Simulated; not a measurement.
# BSiH₂ (doublet): PBE, BLYP, r2SCAN, B97M-V, PBE0, B3LYP, wB97M-V, B2PLYP over vertical spin and charge gaps, def2-QZVPP, part 2 of 3

Gaussian basis; def2-QZVPP, all electrons in the functionals, frozen cores in the correlation of double hybrids and RPA. The steps go on from the part before.

## Step 14: B97M-V, charge 0, doublet

Contents of in.yaml:

```yaml
crystal:
  periodic: [false, false, false]
  atoms:
    - {symbol: Si, position_ang: [0.000000, -0.005322, 0.594837]}
    - {symbol: B, position_ang: [0.000000, -0.077872, -1.247918]}
    - {symbol: H, position_ang: [0.000000, 1.150544, -0.760155]}
    - {symbol: H, position_ang: [0.000000, -0.167010, -2.429569]}
basis:
  gaussian: {orbitals: "def2-QZVPP.json"}
magnetization: {spin_polarized: true, initial_magnetization: 1}
hamiltonian: {xc: {name: B97M-V}}
```

Launch:

```sh
$ dft run in.yaml --threads 2 --pin off --events-out ev --progress --plain --max-ram 24576MiB --backend cuda --devices 0, --max-vram 18GiB
```

Log, cut to the lines that bear on the results:

```text
Functional definition: B97M-V
  name "B97M-V"
  cite "Mardirossian & Head-Gordon, J. Chem. Phys. 142, 074111 (2015) doi:10.1063/1.4907719"
  cite "Becke, J. Chem. Phys. 107, 8554 (1997) doi:10.1063/1.475007"
  cite "Vydrov & Van Voorhis, J. Chem. Phys. 133, 244103 (2010) doi:10.1063/1.3521275"
  # Of w^i u^j: cxij and so on, Table III.
[...]
  gx(w, u) = cx00 + cx01*u + cx02*u^2 + (cx10 + cx11*u)*w
[...]
  gos(w, u) = cos00 + cos01*u + cos03*u^3 + cos10*w + cos32*w^3*u^2
[...]
      + integral(e_c_pw_mod_opposite_spin*gos(b97_w_opposite, b97_u_opposite)) + vv10(b, c)
678 factors; their error is unknown
[...]
mean field -8582.32729044 eV, -315.3947106134 hartree, gradient 7.3e-5 eV, S^2 0.755771; 0 other end points of the search recorded, 0 dependent functions left out
reference -8582.32734985 eV, -315.3947127966 hartree; 11, 10 occupied and 176, 177 virtual orbitals, 678 factors
Total energy: -8582.32734985 eV, -315.3947127966 hartree
```

Run time: 6.5 s. Hardware: 1 × H100 (card shared with other runs) with 2 threads of AMD EPYC 7R13, shared host; peak host memory 0.84 GiB.

From the report: ⟨S²⟩ of the determinant 0.756 (pure doublet: 0.75).

## Step 15: B97M-V, charge 0, quartet

Edit in.yaml of step 14 so:

```diff
@@ -9,3 +9,3 @@
   gaussian: {orbitals: "def2-QZVPP.json"}
-magnetization: {spin_polarized: true, initial_magnetization: 1}
+magnetization: {spin_polarized: true, initial_magnetization: 3}
 hamiltonian: {xc: {name: B97M-V}}
```

The command is unchanged.

Log, cut to the lines that bear on the results:

```text
Functional definition: B97M-V
  name "B97M-V"
  cite "Mardirossian & Head-Gordon, J. Chem. Phys. 142, 074111 (2015) doi:10.1063/1.4907719"
  cite "Becke, J. Chem. Phys. 107, 8554 (1997) doi:10.1063/1.475007"
  cite "Vydrov & Van Voorhis, J. Chem. Phys. 133, 244103 (2010) doi:10.1063/1.3521275"
  # Of w^i u^j: cxij and so on, Table III.
[...]
  gx(w, u) = cx00 + cx01*u + cx02*u^2 + (cx10 + cx11*u)*w
[...]
  gos(w, u) = cos00 + cos01*u + cos03*u^3 + cos10*w + cos32*w^3*u^2
[...]
      + integral(e_c_pw_mod_opposite_spin*gos(b97_w_opposite, b97_u_opposite)) + vv10(b, c)
678 factors; their error is unknown
[...]
mean field -8579.22085024 eV, -315.2805510416 hartree, gradient 2.4e-5 eV, S^2 3.757017; 4 other end points of the search recorded, 0 dependent functions left out
reference -8579.22091491 eV, -315.2805534183 hartree; 12, 9 occupied and 175, 178 virtual orbitals, 678 factors
Total energy: -8579.22091491 eV, -315.2805534183 hartree
```

Wall time 18 s (1 × H100 (card shared with other runs) with 2 threads of AMD EPYC 7R13, shared host); peak host memory 0.86 GiB.

From the report: ⟨S²⟩ of the determinant 3.757 (pure quartet: 3.75).

From charge 0, doublet: +3.106 eV.

## Step 16: B97M-V, charge 1, singlet

Edit in.yaml of step 15 so:

```diff
@@ -9,3 +9,4 @@
   gaussian: {orbitals: "def2-QZVPP.json"}
-magnetization: {spin_polarized: true, initial_magnetization: 3}
+total_charge: 1
+magnetization: {spin_polarized: true, initial_magnetization: 0}
 hamiltonian: {xc: {name: B97M-V}}
```

Same command.

Log, cut to the lines that bear on the results:

```text
Functional definition: B97M-V
  name "B97M-V"
  cite "Mardirossian & Head-Gordon, J. Chem. Phys. 142, 074111 (2015) doi:10.1063/1.4907719"
  cite "Becke, J. Chem. Phys. 107, 8554 (1997) doi:10.1063/1.475007"
  cite "Vydrov & Van Voorhis, J. Chem. Phys. 133, 244103 (2010) doi:10.1063/1.3521275"
  # Of w^i u^j: cxij and so on, Table III.
[...]
  gx(w, u) = cx00 + cx01*u + cx02*u^2 + (cx10 + cx11*u)*w
[...]
  gos(w, u) = cos00 + cos01*u + cos03*u^3 + cos10*w + cos32*w^3*u^2
[...]
      + integral(e_c_pw_mod_opposite_spin*gos(b97_w_opposite, b97_u_opposite)) + vv10(b, c)
678 factors; their error is unknown
[...]
mean field -8573.37576152 eV, -315.0657479929 hartree, gradient 1.6e-5 eV, S^2 0.316828; 9 other end points of the search recorded, 0 dependent functions left out
reference -8573.37581896 eV, -315.0657501038 hartree; 10, 10 occupied and 177, 177 virtual orbitals, 678 factors
Total energy: -8573.37581896 eV, -315.0657501038 hartree
```

Run time: 12 s. Hardware: 1 × H100 (card shared with other runs) with 2 threads of AMD EPYC 7R13, shared host; peak host memory 0.88 GiB.

From the report: ⟨S²⟩ of the determinant 0.317 (pure singlet: 0.00).

From charge 0, doublet: +8.952 eV.

## Step 17: B97M-V, charge 1, triplet

Edit in.yaml of step 16 so:

```diff
@@ -10,3 +10,3 @@
 total_charge: 1
-magnetization: {spin_polarized: true, initial_magnetization: 0}
+magnetization: {spin_polarized: true, initial_magnetization: 2}
 hamiltonian: {xc: {name: B97M-V}}
```

Launched as before.

Log, cut to the lines that bear on the results:

```text
Functional definition: B97M-V
  name "B97M-V"
  cite "Mardirossian & Head-Gordon, J. Chem. Phys. 142, 074111 (2015) doi:10.1063/1.4907719"
  cite "Becke, J. Chem. Phys. 107, 8554 (1997) doi:10.1063/1.475007"
  cite "Vydrov & Van Voorhis, J. Chem. Phys. 133, 244103 (2010) doi:10.1063/1.3521275"
  # Of w^i u^j: cxij and so on, Table III.
[...]
  gx(w, u) = cx00 + cx01*u + cx02*u^2 + (cx10 + cx11*u)*w
[...]
  gos(w, u) = cos00 + cos01*u + cos03*u^3 + cos10*w + cos32*w^3*u^2
[...]
      + integral(e_c_pw_mod_opposite_spin*gos(b97_w_opposite, b97_u_opposite)) + vv10(b, c)
678 factors; their error is unknown
[...]
mean field -8573.01556239 eV, -315.0525109192 hartree, gradient 2.5e-5 eV, S^2 2.012123; 0 other end points of the search recorded, 0 dependent functions left out
reference -8573.01562464 eV, -315.0525132070 hartree; 11, 9 occupied and 176, 178 virtual orbitals, 678 factors
Total energy: -8573.01562464 eV, -315.0525132070 hartree
```

Run time: 7.5 s. Hardware: 1 × H100 (card shared with other runs) with 2 threads of AMD EPYC 7R13, shared host; peak host memory 0.85 GiB.

From the report: ⟨S²⟩ of the determinant 2.012 (pure triplet: 2.00).

From charge 0, doublet: +9.312 eV.

## Step 18: PBE0, charge 0, doublet

Edit in.yaml of step 17 so:

```diff
@@ -9,4 +9,4 @@
   gaussian: {orbitals: "def2-QZVPP.json"}
-total_charge: 1
-magnetization: {spin_polarized: true, initial_magnetization: 2}
-hamiltonian: {xc: {name: B97M-V}}
+magnetization: {spin_polarized: true, initial_magnetization: 1}
+hamiltonian: {xc: {name: PBE0}}
+output: {orbitals: {seedname: orbitals}}
```

The command is unchanged.

Log, cut to the lines that bear on the results:

```text
Functional definition: PBE0
  name "PBE0"
  cite "Adamo & Barone, J. Chem. Phys. 110, 6158 (1999) doi:10.1063/1.478522"
  cite "Perdew, Burke & Ernzerhof, Phys. Rev. Lett. 77, 3865 (1996) doi:10.1103/PhysRevLett.77.3865"
  parent pbe
[...]
698 factors; their error is unknown
[...]
mean field -8579.55565140 eV, -315.2928547573 hartree, gradient 6.3e-5 eV, S^2 0.755451; 2 other end points of the search recorded, 0 dependent functions left out
reference -8579.55568223 eV, -315.2928558901 hartree; 11, 10 occupied and 176, 177 virtual orbitals, 698 factors
Total energy: -8579.55568223 eV, -315.2928558901 hartree
```

Wall time 7 s (1 × H100 (card shared with other runs) with 2 threads of AMD EPYC 7R13, shared host); peak host memory 0.8 GiB.

From the report: ⟨S²⟩ of the determinant 0.755 (pure doublet: 0.75).

## Step 19: PBE0, charge 0, quartet

Edit in.yaml of step 18 so:

```diff
@@ -9,3 +9,3 @@
   gaussian: {orbitals: "def2-QZVPP.json"}
-magnetization: {spin_polarized: true, initial_magnetization: 1}
+magnetization: {spin_polarized: true, initial_magnetization: 3}
 hamiltonian: {xc: {name: PBE0}}
```

The command is unchanged.

Log, cut to the lines that bear on the results:

```text
Functional definition: PBE0
  name "PBE0"
  cite "Adamo & Barone, J. Chem. Phys. 110, 6158 (1999) doi:10.1063/1.478522"
  cite "Perdew, Burke & Ernzerhof, Phys. Rev. Lett. 77, 3865 (1996) doi:10.1103/PhysRevLett.77.3865"
  parent pbe
[...]
698 factors; their error is unknown
[...]
mean field -8576.64204750 eV, -315.1857817890 hartree, gradient 4.6e-6 eV, S^2 3.756332; 1 other end points of the search recorded, 0 dependent functions left out
reference -8576.64208174 eV, -315.1857830473 hartree; 12, 9 occupied and 175, 178 virtual orbitals, 698 factors
Total energy: -8576.64208174 eV, -315.1857830473 hartree
```

Run time: 7.5 s. Hardware: 1 × H100 (card shared with other runs) with 2 threads of AMD EPYC 7R13, shared host; peak host memory 0.81 GiB.

From the report: ⟨S²⟩ of the determinant 3.756 (pure quartet: 3.75).

From charge 0, doublet: +2.914 eV.

## Step 20: PBE0, charge 1, singlet

Edit in.yaml of step 19 so:

```diff
@@ -9,3 +9,4 @@
   gaussian: {orbitals: "def2-QZVPP.json"}
-magnetization: {spin_polarized: true, initial_magnetization: 3}
+total_charge: 1
+magnetization: {spin_polarized: true, initial_magnetization: 0}
 hamiltonian: {xc: {name: PBE0}}
```

The command is unchanged.

Log, cut to the lines that bear on the results:

```text
Functional definition: PBE0
  name "PBE0"
  cite "Adamo & Barone, J. Chem. Phys. 110, 6158 (1999) doi:10.1063/1.478522"
  cite "Perdew, Burke & Ernzerhof, Phys. Rev. Lett. 77, 3865 (1996) doi:10.1103/PhysRevLett.77.3865"
  parent pbe
[...]
698 factors; their error is unknown
[...]
mean field -8570.64656348 eV, -314.9654518152 hartree, gradient 1.6e-5 eV, S^2 0.538704; 8 other end points of the search recorded, 0 dependent functions left out
reference -8570.64659348 eV, -314.9654529176 hartree; 10, 10 occupied and 177, 177 virtual orbitals, 698 factors
Total energy: -8570.64659348 eV, -314.9654529176 hartree
```

Run time: 7.5 s. Hardware: 1 × H100 (card shared with other runs) with 2 threads of AMD EPYC 7R13, shared host; peak host memory 0.8 GiB.

From the report: ⟨S²⟩ of the determinant 0.539 (pure singlet: 0.00). The determinant is far from a pure spin state, so its energy mixes those of several spin states (harmless only where they are near-degenerate, as at dissociation).

From charge 0, doublet: +8.909 eV.

## Step 21: PBE0, charge 1, triplet

Edit in.yaml of step 20 so:

```diff
@@ -10,3 +10,3 @@
 total_charge: 1
-magnetization: {spin_polarized: true, initial_magnetization: 0}
+magnetization: {spin_polarized: true, initial_magnetization: 2}
 hamiltonian: {xc: {name: PBE0}}
```

Same command.

Log, cut to the lines that bear on the results:

```text
Functional definition: PBE0
  name "PBE0"
  cite "Adamo & Barone, J. Chem. Phys. 110, 6158 (1999) doi:10.1063/1.478522"
  cite "Perdew, Burke & Ernzerhof, Phys. Rev. Lett. 77, 3865 (1996) doi:10.1103/PhysRevLett.77.3865"
  parent pbe
[...]
698 factors; their error is unknown
[...]
mean field -8570.33891753 eV, -314.9541460348 hartree, gradient 8.7e-5 eV, S^2 2.014338; 0 other end points of the search recorded, 0 dependent functions left out
reference -8570.33894958 eV, -314.9541472127 hartree; 11, 9 occupied and 176, 178 virtual orbitals, 698 factors
Total energy: -8570.33894958 eV, -314.9541472127 hartree
```

Run time: 7 s. Hardware: 1 × H100 (card shared with other runs) with 2 threads of AMD EPYC 7R13, shared host; peak host memory 0.8 GiB.

From the report: ⟨S²⟩ of the determinant 2.014 (pure triplet: 2.00).

From charge 0, doublet: +9.217 eV.

## Step 22: B3LYP, charge 0, doublet

Edit in.yaml of step 21 so:

```diff
@@ -9,5 +9,3 @@
   gaussian: {orbitals: "def2-QZVPP.json"}
-total_charge: 1
-magnetization: {spin_polarized: true, initial_magnetization: 2}
-hamiltonian: {xc: {name: PBE0}}
-output: {orbitals: {seedname: orbitals}}
+magnetization: {spin_polarized: true, initial_magnetization: 1}
+hamiltonian: {xc: {name: B3LYP}}
```

Same command.

Log, cut to the lines that bear on the results:

```text
Functional definition: B3LYP
  name "B3LYP"
  cite "Stephens, Devlin, Chabalowski & Frisch, J. Phys. Chem. 98, 11623 (1994) doi:10.1021/j100096a001"
  cite "Becke, Phys. Rev. A 38, 3098 (1988) doi:10.1103/PhysRevA.38.3098"
  cite "Lee, Yang & Parr, Phys. Rev. B 37, 785 (1988) doi:10.1103/PhysRevB.37.785"
  cite "Vosko, Wilk & Nusair, Can. J. Phys. 58, 1200 (1980) doi:10.1139/p80-159"
[...]
693 factors; their error is unknown
[...]
mean field -8584.71257857 eV, -315.4823683353 hartree, gradient 4.4e-5 eV, S^2 0.753503; 1 other end points of the search recorded, 0 dependent functions left out
reference -8584.71279115 eV, -315.4823761473 hartree; 11, 10 occupied and 176, 177 virtual orbitals, 693 factors
Total energy: -8584.71279115 eV, -315.4823761473 hartree
```

Wall time 8 s (1 × H100 (card shared with other runs) with 2 threads of AMD EPYC 7R13, shared host); peak host memory 0.8 GiB.

From the report: ⟨S²⟩ of the determinant 0.754 (pure doublet: 0.75).

## Step 23: B3LYP, charge 0, quartet

Edit in.yaml of step 22 so:

```diff
@@ -9,3 +9,3 @@
   gaussian: {orbitals: "def2-QZVPP.json"}
-magnetization: {spin_polarized: true, initial_magnetization: 1}
+magnetization: {spin_polarized: true, initial_magnetization: 3}
 hamiltonian: {xc: {name: B3LYP}}
```

Launched as before.

Log, cut to the lines that bear on the results:

```text
Functional definition: B3LYP
  name "B3LYP"
  cite "Stephens, Devlin, Chabalowski & Frisch, J. Phys. Chem. 98, 11623 (1994) doi:10.1021/j100096a001"
  cite "Becke, Phys. Rev. A 38, 3098 (1988) doi:10.1103/PhysRevA.38.3098"
  cite "Lee, Yang & Parr, Phys. Rev. B 37, 785 (1988) doi:10.1103/PhysRevB.37.785"
  cite "Vosko, Wilk & Nusair, Can. J. Phys. 58, 1200 (1980) doi:10.1139/p80-159"
[...]
693 factors; their error is unknown
[...]
mean field -8581.62291300 eV, -315.3688252198 hartree, gradient 5.9e-6 eV, S^2 3.754532; 1 other end points of the search recorded, 0 dependent functions left out
reference -8581.62312668 eV, -315.3688330724 hartree; 12, 9 occupied and 175, 178 virtual orbitals, 693 factors
Total energy: -8581.62312668 eV, -315.3688330724 hartree
```

Run time: 7.5 s. Hardware: 1 × H100 (card shared with other runs) with 2 threads of AMD EPYC 7R13, shared host; peak host memory 0.8 GiB.

From the report: ⟨S²⟩ of the determinant 3.755 (pure quartet: 3.75).

From charge 0, doublet: +3.090 eV.

## Step 24: B3LYP, charge 1, singlet

Edit in.yaml of step 23 so:

```diff
@@ -9,3 +9,4 @@
   gaussian: {orbitals: "def2-QZVPP.json"}
-magnetization: {spin_polarized: true, initial_magnetization: 3}
+total_charge: 1
+magnetization: {spin_polarized: true, initial_magnetization: 0}
 hamiltonian: {xc: {name: B3LYP}}
```

The command is unchanged.

Log, cut to the lines that bear on the results:

```text
Functional definition: B3LYP
  name "B3LYP"
  cite "Stephens, Devlin, Chabalowski & Frisch, J. Phys. Chem. 98, 11623 (1994) doi:10.1021/j100096a001"
  cite "Becke, Phys. Rev. A 38, 3098 (1988) doi:10.1103/PhysRevA.38.3098"
  cite "Lee, Yang & Parr, Phys. Rev. B 37, 785 (1988) doi:10.1103/PhysRevB.37.785"
  cite "Vosko, Wilk & Nusair, Can. J. Phys. 58, 1200 (1980) doi:10.1139/p80-159"
[...]
693 factors; their error is unknown
[...]
mean field -8575.86254475 eV, -315.1571355910 hartree, gradient 1.3e-5 eV, S^2 0.357990; 4 other end points of the search recorded, 0 dependent functions left out
reference -8575.86275560 eV, -315.1571433397 hartree; 10, 10 occupied and 177, 177 virtual orbitals, 693 factors
Total energy: -8575.86275560 eV, -315.1571433397 hartree
```

It took 8.5 s on 1 × H100 (card shared with other runs) with 2 threads of AMD EPYC 7R13, shared host; peak host memory 0.8 GiB.

From the report: ⟨S²⟩ of the determinant 0.358 (pure singlet: 0.00).

From charge 0, doublet: +8.850 eV.

## Step 25: B3LYP, charge 1, triplet

Edit in.yaml of step 24 so:

```diff
@@ -10,3 +10,3 @@
 total_charge: 1
-magnetization: {spin_polarized: true, initial_magnetization: 0}
+magnetization: {spin_polarized: true, initial_magnetization: 2}
 hamiltonian: {xc: {name: B3LYP}}
```

Same command.

Log, cut to the lines that bear on the results:

```text
Functional definition: B3LYP
  name "B3LYP"
  cite "Stephens, Devlin, Chabalowski & Frisch, J. Phys. Chem. 98, 11623 (1994) doi:10.1021/j100096a001"
  cite "Becke, Phys. Rev. A 38, 3098 (1988) doi:10.1103/PhysRevA.38.3098"
  cite "Lee, Yang & Parr, Phys. Rev. B 37, 785 (1988) doi:10.1103/PhysRevB.37.785"
  cite "Vosko, Wilk & Nusair, Can. J. Phys. 58, 1200 (1980) doi:10.1139/p80-159"
[...]
693 factors; their error is unknown
[...]
mean field -8575.41546920 eV, -315.1407058678 hartree, gradient 2.9e-5 eV, S^2 2.009106; 0 other end points of the search recorded, 0 dependent functions left out
reference -8575.41568022 eV, -315.1407136226 hartree; 11, 9 occupied and 176, 178 virtual orbitals, 693 factors
Total energy: -8575.41568022 eV, -315.1407136226 hartree
```

Wall time 6.5 s (1 × H100 (card shared with other runs) with 2 threads of AMD EPYC 7R13, shared host); peak host memory 0.8 GiB.

From the report: ⟨S²⟩ of the determinant 2.009 (pure triplet: 2.00).

From charge 0, doublet: +9.297 eV.

[end of part 2 of 3]
